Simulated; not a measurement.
# BN (singlet): one geometry, many settings at distance B1–N2 = 2.342 Å

Aim: run BN (singlet) at one geometry under a spread of methods and options, and see what each costs and gives.

The runs use an electronic-structure code, Gaussian basis; the settings change from run to run.

23 further runs of the same task are left out: 2 for a known fault of the program, 16 that didn't finish, 5 set aside as unsound or not needed.

**1. What is computed**

The geometry derives from a PBE0/def2-TZVP stationary point (not a proven minimum). One bond is set to the value named and the two fragments are kept rigid.

2 atoms, charge 0, spin multiplicity 1.

Atoms are counted from 1 here; the program's logs count them from 0.

No contacts short enough for the rule that draws bonds.

**2. CCSD on UHF/STO-3G**

Contents of in.yaml:

```yaml
crystal:
  periodic: [false, false, false]
  atoms:
    - {symbol: B, position_ang: [0.000000, 0.000000, 0.000000]}
    - {symbol: N, position_ang: [0.000000, 0.000000, 2.342000]}
basis:
  gaussian: {orbitals: STO-3G}
magnetization: {spin_polarized: true, initial_magnetization: 0}
correlation: {method: ccsd, electrons: outside_noble_gas}
```

The run is started by

```console
dft run in.yaml --threads 1 --pin off --events-out ev --progress --plain --max-ram 2393MiB
```

What it wrote, shortened:

```text
Functional definition: HF
  name "HF"
  cite "Fock, Z. Phys. 61, 126 (1930) doi:10.1007/BF01340294"
  parent pbe
[...]
125 factors; integrals over basis functions are off by at most 2.7e-5 eV
[...]
mean field -2117.20841727 eV, -77.8059742391 hartree, gradient 5.2e-6 eV, S^2 2.771877; 31 other end points of the search recorded, 0 dependent functions left out
determinant -2117.20841727 eV, -77.8059742391 hartree, with singles and doubles -2117.43380830 eV, -77.8142572070 hartree
determinant -2117.16310764 eV, -77.8043091410 hartree, with singles and doubles -2117.25772368 eV, -77.8077862163 hartree
determinant -2116.91223052 eV, -77.7950895770 hartree, with singles and doubles -2119.40922821 eV, -77.8868525494 hartree
determinant -2116.84445789 eV, -77.7925989786 hartree, with singles and doubles -2119.52561788 eV, -77.8911297910 hartree
determinant -2116.84192590 eV, -77.7925059300 hartree, with singles and doubles -2119.55764993 eV, -77.8923069471 hartree
determinant -2116.83877476 eV, -77.7923901274 hartree, with singles and doubles -2119.55980186 eV, -77.8923860292 hartree
determinant -2116.69659459 eV, -77.7871651028 hartree, with singles and doubles -2118.76952112 eV, -77.8633437478 hartree
determinant -2116.61888198 eV, -77.7843092171 hartree, with singles and doubles -2117.67249521 eV, -77.8230287891 hartree
determinant -2115.62438041 eV, -77.7477619582 hartree, with singles and doubles -2116.60587388 eV, -77.7838311780 hartree
[...]
determinant -2115.62438041 eV, -77.7477619582 hartree, with singles and doubles -2115.79273998 eV, -77.7539490585 hartree
determinant -2115.05472518 eV, -77.7268275148 hartree, with no singles and doubles
determinant -2114.61679062 eV, -77.7107337165 hartree, with singles and doubles -2117.69195877 eV, -77.8237440615 hartree
determinant -2114.59905285 eV, -77.7100818656 hartree, with no singles and doubles
determinant -2114.54147888 eV, -77.7079660610 hartree, with no singles and doubles
determinant -2114.51414002 eV, -77.7069613764 hartree, with singles and doubles -2116.65585961 eV, -77.7856681197 hartree
determinant -2114.49289374 eV, -77.7061805901 hartree, with no singles and doubles
determinant -2114.48676214 eV, -77.7059552580 hartree, with singles and doubles -2116.46697944 eV, -77.7787269014 hartree
determinant -2114.35819913 eV, -77.7012306544 hartree, with singles and doubles -2116.60568008 eV, -77.7838240559 hartree
determinant -2113.26513326 eV, -77.6610612249 hartree, with singles and doubles -2117.63639811 eV, -77.8217022451 hartree
2 core orbitals not correlated: weight in the atoms' cores, before any rotation towards them, 1.000 or more for the frozen orbitals, at most 0.000 for the correlated occupied ones
reference -2116.91223052 eV, -77.7950895770 hartree; 4, 4 occupied and 4, 4 virtual orbitals, 125 factors
second order -0.50987113 eV of doubles, -0.00000000 eV of singles
cycle   1  -0.82462527 eV  change   -3.1e-1 eV  update   7.7e-2
[...]
cycle  36  -2.83653112 eV  change    1.9e-6 eV  update   6.9e-7
WARN: the results are in doubt because among natural orbitals full CI differs from the method by +1.655 eV
Total energy: -2119.74876164 eV, -77.8993301731 hartree
In doubt: among natural orbitals full CI differs from the method by +1.655 eV
```

Run time: 1.9 s. Hardware: 1 thread of Arm Neoverse V2, shared host.

From the report: ⟨S²⟩ of the determinant 2.099 (pure singlet: 0.00); correlation -2.8365 eV; T1 0.031; largest double amplitude 0.66. The determinant is far from a pure spin state, so its energy mixes those of several spin states (harmless only where they are near-degenerate, as at dissociation). The program marks this result as in doubt; its last lines say why.

**3. MP2 on UHF/aug-cc-pVDZ**

Contents of in.yaml:

```yaml
crystal:
  periodic: [false, false, false]
  atoms:
    - {symbol: B, position_ang: [0.000000, 0.000000, 0.000000]}
    - {symbol: N, position_ang: [0.000000, 0.000000, 2.342000]}
basis:
  gaussian: {orbitals: aug-cc-pVDZ}
magnetization: {spin_polarized: true, initial_magnetization: 0}
hamiltonian: {pseudopotentials: {relativity: none}}
correlation: {method: mp2, electrons: all}
accuracy: high
output: {forces: true}
```

Launched as before.

What it wrote, shortened:

```text
Functional definition: HF
  name "HF"
  cite "Fock, Z. Phys. 61, 126 (1930) doi:10.1007/BF01340294"
  parent pbe
[...]
842 factors; integrals over basis functions are off by at most 3.0e-9 eV
[...]
mean field -2146.06818053 eV, -78.8665509774 hartree, gradient 7.4e-8 eV, S^2 1.706335; 35 other end points of the search recorded, 0 dependent functions left out
reference -2146.06818053 eV, -78.8665509774 hartree; 6, 6 occupied and 40, 40 virtual orbitals, 842 factors
second order -3.51128619 eV of doubles, -0.00000000 eV of singles
[...]
Total energy: -2149.57946672 eV, -78.9955883648 hartree
Atom 0 at     0.000000     0.000000     0.000000 Å, force    -0.000000     0.000000     1.997483 eV/Å
Atom 1 at     0.000000     0.000000     2.342000 Å, force     0.000000    -0.000000    -1.997483 eV/Å
Dipole moment:    -0.011250     0.000000    -0.448345 e Å
```

It took 4.3 s on 1 thread of Arm Neoverse V2, shared host.

From the report: ⟨S²⟩ of the determinant 1.706 (pure singlet: 0.00). The determinant is far from a pure spin state, so its energy mixes those of several spin states (harmless only where they are near-degenerate, as at dissociation).

**4. BCCD on RHF/cc-pVTZ**

Contents of in.yaml:

```yaml
crystal:
  periodic: [false, false, false]
  atoms:
    - {symbol: B, position_ang: [0.000000, 0.000000, 0.000000]}
    - {symbol: N, position_ang: [0.000000, 0.000000, 2.342000]}
basis:
  gaussian: {orbitals: cc-pVTZ}
magnetization: {spin_polarized: false}
correlation: {method: bccd, electrons: outside_noble_gas}
output: {forces: true}
```

The command is unchanged.

What it wrote, shortened:

```text
Functional definition: HF
  name "HF"
  cite "Fock, Z. Phys. 61, 126 (1930) doi:10.1007/BF01340294"
  parent pbe
[...]
357 factors; integrals over basis functions are off by at most 6.5e-4 eV
[...]
mean field -2143.73554468 eV, -78.7808281908 hartree, gradient 1.2e-6 eV, S^2 0.000000; 12 other end points of the search recorded, 0 dependent functions left out; unrestricted orbitals would lower it
[...]
determinant -2143.73554468 eV, -78.7808281908 hartree, with singles and doubles -2151.15471491 eV, -79.0534776678 hartree
determinant -2141.80772887 eV, -78.7099822665 hartree, with singles and doubles -2149.65267583 eV, -78.9982787498 hartree
determinant -2135.97292119 eV, -78.4955570394 hartree, with singles and doubles -2143.35892897 eV, -78.7669878186 hartree
[...]
unrestricted determinant -2146.35263069 eV, -78.8770043278 hartree, S^2 2.0798
2 core orbitals not correlated: weight in the atoms' cores, before any rotation towards them, 1.000 or more for the frozen orbitals, at most 0.000 for the correlated occupied ones
reference -2143.73554468 eV, -78.7808281908 hartree; 4, 4 occupied and 54, 54 virtual orbitals, 357 factors
second order -6.10481098 eV of doubles, -0.00000000 eV of singles
cycle   1  -7.19282405 eV  change   -3.7e-1 eV  update   4.6e-2
[...]
cycle  21  -7.27531951 eV  change   -2.3e-7 eV  update   6.9e-7
WARN: the results are in doubt because among natural orbitals full CI differs from the method by -0.273 eV
[...]
Total energy: -2151.01086419 eV, -79.0481912514 hartree
Atom 0 at     0.000000     0.000000     0.000000 Å, force    -0.000000     0.000000     3.126009 eV/Å
Atom 1 at     0.000000     0.000000     2.342000 Å, force     0.000000    -0.000000    -3.126009 eV/Å
Dipole moment:     0.000000     0.000000    -0.454329 e Å
In doubt: among natural orbitals full CI differs from the method by -0.273 eV
```

It took 4.8 s on 1 thread of Arm Neoverse V2, shared host.

From the report: correlation -7.2753 eV; largest double amplitude 0.16. Mind the lines of doubt at the end of the log.

**5. MRCISD+Q(relaxed)(2,6)/6-31G**

Contents of in.yaml:

```yaml
crystal:
  periodic: [false, false, false]
  atoms:
    - {symbol: B, position_ang: [0.000000, 0.000000, 0.000000]}
    - {symbol: N, position_ang: [0.000000, 0.000000, 2.342000]}
basis:
  gaussian: {orbitals: 6-31G}
correlation: {method: fic_mrcisd_q_relaxed, electrons: all, active_space: {window: {electrons: 2, orbitals: 6}, states: [{multiplicity: 1, weights: [1, 0.5, 1]}, {multiplicity: 3, weights: [1]}]}}
```

Launched as before.

What it wrote, shortened:

```text
Functional definition: HF
  name "HF"
  cite "Fock, Z. Phys. 61, 126 (1930) doi:10.1007/BF01340294"
  parent pbe
[...]
404 factors; integrals over basis functions are off by at most 6.6e-8 eV
[...]
mean field -2142.89046954 eV, -78.7497722523 hartree, gradient 6.5e-6 eV, S^2 0.000000; 10 other end points of the search recorded, 0 dependent functions left out; unrestricted orbitals would lower it
reference -2142.89046954 eV, -78.7497722523 hartree; 6, 6 occupied and 12, 12 virtual orbitals, 404 factors
state -2143.99568360 eV, -78.7903881198 hartree
state -2143.99511307 eV, -78.7903671533 hartree
state -2142.43030598 eV, -78.7328615535 hartree
contracted CI cycle   1: correlation 0.00000000 eV, 0.0000000000 hartree, residual 1.32e1 eV
contracted CI cycle   2: correlation -2.82965188 eV, -0.1039877884 hartree, residual 4.60e0 eV
[...]
contracted CI cycle  19: correlation -3.63094498 eV, -0.1334347668 hartree, residual 1.32e-3 eV
contracted CI cycle  20: correlation -3.63094504 eV, -0.1334347689 hartree, residual 1.03e-3 eV
contracted CI cycle  21: correlation -3.63094507 eV, -0.1334347700 hartree, residual 6.04e-4 eV
contracted CI cycle  22: correlation -3.63094507 eV, -0.1334347704 hartree, residual 3.30e-4 eV
contracted CI cycle  23: correlation -3.63094508 eV, -0.1334347704 hartree, residual 1.44e-4 eV
state -2144.36253011 eV, -78.8038694803 hartree; corrected -2149.89707234 eV, -79.0072601561 hartree
state -2143.99568360 eV, -78.7903881198 hartree; corrected -2148.05739745 eV, -78.9396533508 hartree
state -2143.99511307 eV, -78.7903671533 hartree; corrected -2148.05630688 eV, -78.9396132730 hartree
state -2142.43030598 eV, -78.7328615535 hartree; corrected -2147.45305702 eV, -78.9174442496 hartree
state -2145.68335428 eV, -78.8524088732 hartree; corrected -2150.10900631 eV, -79.0150485856 hartree
[...]
Total energy: -2148.47074692 eV, -78.9548436636 hartree
```

It took 5.5 s on 1 thread of Arm Neoverse V2, shared host.

From the report: 26 determinants; active occupations (of the averaged states) 0.99, 0.99, 0.01, 0.01, 0.00, 0.00.

**6. HF/x2c-TZVPPall**

Contents of in.yaml:

```yaml
crystal:
  periodic: [false, false, false]
  atoms:
    - {symbol: B, position_ang: [0.000000, 0.000000, 0.000000]}
    - {symbol: N, position_ang: [0.000000, 0.000000, 2.342000]}
basis:
  gaussian: {orbitals: x2c-TZVPPall}
magnetization: {spin_polarized: false}
hamiltonian: {xc: hf}
output: {orbitals: {seedname: orbitals}}
```

Same command.

What it wrote:

```text
Functional definition: HF
  name "HF"
  cite "Fock, Z. Phys. 61, 126 (1930) doi:10.1007/BF01340294"
  parent pbe
  exchange = exact_x
  correlation = 0
408 factors; their error is unknown
mean field evaluation 1: about -2138.8583 eV, gradient 3.0e1 eV
mean field evaluation 2: about -2123.0886 eV, gradient 7.7e1 eV
mean field evaluation 4: about -2142.8753 eV, gradient 1.4e0 eV
mean field evaluation 8: about -2142.8906 eV, gradient 2.3e-2 eV
mean field evaluation 16: about -2144.4016 eV, gradient 1.1e1 eV
mean field evaluation 32: about -2142.9031 eV, gradient 2.2e-5 eV
mean field evaluation 64: about -2142.4367 eV, gradient 2.5e1 eV
mean field -2144.79889598 eV, -78.8199056303 hartree, gradient 5.7e-5 eV, S^2 0.000000; 3 other end points of the search recorded, 0 dependent functions left out
reference -2144.79889598 eV, -78.8199056303 hartree; 6, 6 occupied and 56, 56 virtual orbitals, 408 factors
Total energy: -2144.79889598 eV, -78.8199056303 hartree
Relativity: scalar
```

It took 0.33 s on 1 thread of Arm Neoverse V2, shared host.

**7. HF/def2-mTZVP**

Edit in.yaml of step 6 so:

```diff
@@ -6,3 +6,3 @@
 basis:
-  gaussian: {orbitals: x2c-TZVPPall}
+  gaussian: {orbitals: def2-mTZVP}
 magnetization: {spin_polarized: false}
```

The command is unchanged.

What it wrote:

```text
Functional definition: HF
  name "HF"
  cite "Fock, Z. Phys. 61, 126 (1930) doi:10.1007/BF01340294"
  parent pbe
  exchange = exact_x
  correlation = 0
427 factors; their error is unknown
mean field evaluation 1: about -2137.7810 eV, gradient 3.0e1 eV
mean field evaluation 2: about -2120.9138 eV, gradient 7.9e1 eV
mean field evaluation 4: about -2141.7724 eV, gradient 1.3e0 eV
mean field evaluation 8: about -2141.7857 eV, gradient 3.0e-2 eV
mean field evaluation 16: about -2143.4114 eV, gradient 6.7e0 eV
mean field evaluation 32: about -2141.7974 eV, gradient 2.6e-5 eV
mean field evaluation 64: about -2143.7073 eV, gradient 9.4e-1 eV
mean field -2143.71552555 eV, -78.7800925012 hartree, gradient 1.4e-5 eV, S^2 0.000000; 3 other end points of the search recorded, 0 dependent functions left out
reference -2143.71552555 eV, -78.7800925012 hartree; 6, 6 occupied and 32, 32 virtual orbitals, 427 factors
Total energy: -2143.71552555 eV, -78.7800925012 hartree
```

It took 0.18 s on 1 thread of Arm Neoverse V2, shared host.

**8. BCCD(T) on RHF/6-31++G****

Contents of in.yaml:

```yaml
crystal:
  periodic: [false, false, false]
  atoms:
    - {symbol: B, position_ang: [0.000000, 0.000000, 0.000000]}
    - {symbol: N, position_ang: [0.000000, 0.000000, 2.342000]}
basis:
  gaussian: {orbitals: "6-31++G**"}
magnetization: {spin_polarized: false}
correlation: {method: bccd_t, electrons: all}
scf: {lower_state_search: light}
```

Same command.

What it wrote, shortened:

```text
Functional definition: HF
  name "HF"
  cite "Fock, Z. Phys. 61, 126 (1930) doi:10.1007/BF01340294"
  parent pbe
[...]
336 factors; integrals over basis functions are off by at most 4.6e-4 eV
[...]
mean field -2143.24828099 eV, -78.7629215805 hartree, gradient 2.5e-6 eV, S^2 0.000000; 14 other end points of the search recorded, 0 dependent functions left out; unrestricted orbitals would lower it
[...]
determinant -2143.24828099 eV, -78.7629215805 hartree, with singles and doubles -2149.75990268 eV, -79.0022192637 hartree
determinant -2141.36965434 eV, -78.6938833244 hartree, with singles and doubles -2148.25886919 eV, -78.9470573007 hartree
determinant -2135.35722803 eV, -78.4729307330 hartree, with singles and doubles -2141.70680658 eV, -78.7062734406 hartree
determinant -2127.71954296 eV, -78.1922509838 hartree, with singles and doubles -2132.08560912 eV, -78.3527009557 hartree
determinant -2143.24828099 eV, -78.7629215805 hartree, with singles and doubles -2149.72149146 eV, -79.0008076777 hartree
determinant -2135.35722803 eV, -78.4729307330 hartree, with singles and doubles -2141.71205955 eV, -78.7064664837 hartree
[...]
unrestricted determinant -2145.73934612 eV, -78.8544665354 hartree, S^2 1.6727
reference -2143.24828099 eV, -78.7629215805 hartree; 6, 6 occupied and 32, 32 virtual orbitals, 336 factors
second order -5.23533282 eV of doubles, -0.00000000 eV of singles
cycle   1  -6.41105192 eV  change    6.2e-2 eV  update   3.8e-2
[...]
cycle  20  -6.46624535 eV  change   -1.9e-6 eV  update   2.9e-6
perturbative correction -0.43315340 eV, -0.0159180937 hartree
WARN: the results are in doubt because among natural orbitals full CI differs from the method by -0.124 eV
Total energy: -2150.14767974 eV, -79.0164698080 hartree
In doubt: among natural orbitals full CI differs from the method by -0.124 eV
```

Wall time 2.2 s (1 thread of Arm Neoverse V2, shared host).

From the report: correlation -6.8994 eV; largest double amplitude 0.13. The program marks this result as in doubt; its last lines say why.

**9. CASSCF(6,3)/cc-pVDZ**

Contents of in.yaml:

```yaml
crystal:
  periodic: [false, false, false]
  atoms:
    - {symbol: B, position_ang: [0.000000, 0.000000, 0.000000]}
    - {symbol: N, position_ang: [0.000000, 0.000000, 2.342000]}
basis:
  gaussian: {orbitals: cc-pVDZ}
correlation: {active_space: {window: {electrons: 6, orbitals: 3}}}
output: {forces: true}
```

The command is unchanged.

What it wrote, shortened:

```text
Functional definition: HF
  name "HF"
  cite "Fock, Z. Phys. 61, 126 (1930) doi:10.1007/BF01340294"
  parent pbe
[...]
269 factors; integrals over basis functions are off by at most 6.9e-4 eV
[...]
mean field -2143.29683471 eV, -78.7647058968 hartree, gradient 1.2e-6 eV, S^2 0.000000; 10 other end points of the search recorded, 0 dependent functions left out
reference -2143.29683471 eV, -78.7647058968 hartree; 6, 6 occupied and 22, 22 virtual orbitals, 269 factors
state -2143.29683471 eV, -78.7647058968 hartree
[...]
Total energy: -2143.29683471 eV, -78.7647058968 hartree
Atom 0 at     0.000000     0.000000     0.000000 Å, force     0.000000    -0.000000     3.733164 eV/Å
Atom 1 at     0.000000     0.000000     2.342000 Å, force    -0.000000     0.000000    -3.733164 eV/Å
Dipole moment:     0.000000    -0.000000    -0.558525 e Å
```

It took 0.66 s on 1 thread of Arm Neoverse V2, shared host.

From the report: 1 determinant; active occupations 2.00, 2.00, 2.00. With so small a space the active step adds no correlation: the energy is the mean field's.

**10. CCSD(T) on UHF/def2-SVP**

Contents of in.yaml:

```yaml
crystal:
  periodic: [false, false, false]
  atoms:
    - {symbol: B, position_ang: [0.000000, 0.000000, 0.000000]}
    - {symbol: N, position_ang: [0.000000, 0.000000, 2.342000]}
basis:
  gaussian: {orbitals: def2-SVP}
magnetization: {spin_polarized: true, initial_magnetization: 0}
correlation: {method: ccsd_t, electrons: valence, diis_vectors: 2}
scf: {lower_state_search: full}
```

Same command.

What it wrote, shortened:

```text
Functional definition: HF
  name "HF"
  cite "Fock, Z. Phys. 61, 126 (1930) doi:10.1007/BF01340294"
  parent pbe
[...]
284 factors; integrals over basis functions are off by at most 4.9e-4 eV
[...]
mean field -2143.65332788 eV, -78.7778067792 hartree, gradient 2.5e-6 eV, S^2 2.086895; 52 other end points of the search recorded, 0 dependent functions left out
determinant -2143.65332788 eV, -78.7778067792 hartree, with singles and doubles -2148.07319200 eV, -78.9402337896 hartree
determinant -2143.58544317 eV, -78.7753120622 hartree, with singles and doubles -2148.57200289 eV, -78.9585647517 hartree
determinant -2143.58033426 eV, -78.7751243130 hartree, with singles and doubles -2148.60654955 eV, -78.9598343182 hartree
determinant -2143.57656817 eV, -78.7749859118 hartree, with singles and doubles -2148.64961237 eV, -78.9614168476 hartree
[...]
determinant -2143.58033426 eV, -78.7751243130 hartree, with singles and doubles -2148.83660529 eV, -78.9682887107 hartree
determinant -2143.57656817 eV, -78.7749859118 hartree, with singles and doubles -2148.83660774 eV, -78.9682888005 hartree
determinant -2142.95031662 eV, -78.7519715918 hartree, with singles and doubles -2148.88610374 eV, -78.9701077450 hartree
2 core orbitals not correlated: weight in the atoms' cores, before any rotation towards them, 1.000 or more for the frozen orbitals, at most 0.000 for the correlated occupied ones
reference -2142.95031662 eV, -78.7519715917 hartree; 4, 4 occupied and 22, 22 virtual orbitals, 284 factors
second order -4.29873004 eV of doubles, -0.00000000 eV of singles
cycle   1  -5.93578503 eV  change    2.1e-6 eV  update   1.7e-5
[...]
cycle   6  -5.93577708 eV  change    1.4e-6 eV  update   8.4e-7
perturbative correction -0.54833843 eV, -0.0201510654 hartree
WARN: the results are in doubt because among natural orbitals the method converges to other amplitudes
Total energy: -2149.43443212 eV, -78.9902584416 hartree
In doubt: among natural orbitals the method converges to other amplitudes
```

Run time: 6 s. Hardware: 1 thread of Arm Neoverse V2, shared host.

From the report: ⟨S²⟩ of the determinant 1.006 (pure singlet: 0.00); correlation -6.4841 eV; T1 0.032; largest double amplitude 0.35. The determinant is far from a pure spin state, so its energy mixes those of several spin states (harmless only where they are near-degenerate, as at dissociation). The program marks this result as in doubt; its last lines say why.

**11. All runs side by side**

 † marks a result that the program doubts.

```
                                                level         correlated  functions  energy (eV)    time
                                 CCSD on UHF/STO-3G †  outside noble gas         10   -2119.7488   1.9 s
                               MP2 on UHF/aug-cc-pVDZ                all         46   -2149.5795   4.3 s
                                BCCD on RHF/cc-pVTZ †  outside noble gas         60   -2151.0109   4.8 s
MRCISD+Q(relaxed)(2,6)/6-31G (mean of several states)                all         18   -2148.4707   5.5 s
                                      HF/x2c-TZVPPall                            62   -2144.7989  0.33 s
                                        HF/def2-mTZVP                            38   -2143.7155  0.18 s
                           BCCD(T) on RHF/6-31++G** †                all         38   -2150.1477   2.2 s
                                  CASSCF(6,3)/cc-pVDZ                            28   -2143.2968  0.66 s
                            CCSD(T) on UHF/def2-SVP †            valence         28   -2149.4344     6 s
```

**12. What came out**

| quantity | value |
| --- | --- |
| runs | 9 |
| quickest | HF/def2-mTZVP, 0.18 s |
| slowest | CCSD(T) on UHF/def2-SVP †, 6 s |

**Reading.** Total energies in different bases, with other cores or another treatment of relativity can't be set against each other. CCSD(T) on UHF/def2-SVP † took 34 times as long as HF/def2-mTZVP; the jobs differ in more than the method.
